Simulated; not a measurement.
# Property card for BaSnO3

BaSnO3:
```yaml
crystal:
  lattice:
    - [4.12185, 0.00000, 0.00000]
    - [0.00000, 4.12185, 0.00000]
    - [0.00000, 0.00000, 4.12185]
  atoms:
    - { symbol: Ba, position: [0.00000, 0.00000, 0.00000] }
    - { symbol: Sn, position: [0.50000, 0.50000, 0.50000] }
    - { symbol: O, position: [0.00000, 0.50000, 0.50000] }
    - { symbol: O, position: [0.50000, 0.50000, 0.00000] }
    - { symbol: O, position: [0.50000, 0.00000, 0.50000] }
```

Space group Pm-3m (No. 221), cubic perovskite; conventional cell a = b = c = 4.1218 Å, α = β = γ = 90.00°.

Method: PBEsol in a plane-wave PAW code. Structure relaxed to zero pressure with the same functional. Other levels are named where they apply.

Cell and energy:

```
Item                                                           Value
-----------------------------------------------------  -------------
Volume per atom                                             14.01 Å³
Density                                                   7.21 g/cm³
Formation energy from the elements (no fitted shifts)  -2.26 eV/atom
```

Electronic structure:

```
Item                                                           Result
------------------------------------------------  -------------------
Band gap                                           0.86 eV (indirect)
Valence-band maximum                                             at R
Conduction-band minimum                                          at Γ
Smallest direct gap on the standard path                      1.34 eV
Electron effective mass                           0.16 mₑ (isotropic)
Electron effective mass with spin–orbit coupling  0.16 mₑ (isotropic)
HSE06 gap on the PBEsol cell                                  2.61 eV
Gap with spin–orbit coupling                                  0.86 eV
```

Mechanics:

```
Property                                                                      Result
--------------------------------------------  --------------------------------------
Bulk modulus (Birch–Murnaghan fit)                                           151 GPa
Pressure derivative B′                                                           4.9
Elastic constants (relaxed ions, GPa)              C11 = 284, C12 = 84.7, C44 = 94.7
Mechanical stability                          stable (all eigenvalues of C positive)
Hill bulk and shear moduli                                          151 and 96.7 GPa
Young's modulus                                                              239 GPa
Poisson's ratio                                                                 0.24
Debye temperature from the elastic constants                                   502 K
```

Dielectric response:

```
Item                                                             Result
----------------------------------------  -----------------------------
Electronic dielectric constant ε∞ (DFPT)                           4.96
Born charges (a third of the trace)       Ba +2.77, Sn +4.44, O -2.41 e
```

Measured values beside these (the calculation is for a static lattice, so differences also hold thermal and zero-point effects unless the basis says static lattice):

```tsv
quantity	measured	PBEsol	basis and source
gap (eV)	2.95	0.86 (0.86 with spin–orbit coupling); HSE06 2.61	indirect, from the absorption edge of a single crystal; temperature not stated; as given in Hyung Joon Kim, Useong Kim, Tai Hoon Kim et al., Physical Review B (2012), arXiv:1207.0764
a (Å)	4.116	4.122	temperature not stated; as given in Woong-Jhae Lee, Hyung Joon Kim, Jeonghun Kang et al., Annual Review of Materials Research (2017), arXiv:1707.09778
ε∞	3.30	4.96	temperature not stated; as given in Jiangang He, Cesare Franchini, Journal of Physics Condensed Matter (2017), arXiv:1706.08159
```

The cell was relaxed with PBEsol under the symmetry of its start. The references are the lowest solids computed at this level, not always the standard phases (solids in place of the gases). Spin–orbit coupling is left out wherever it is not named.

Potentials: the later of the program's two PAW sets.
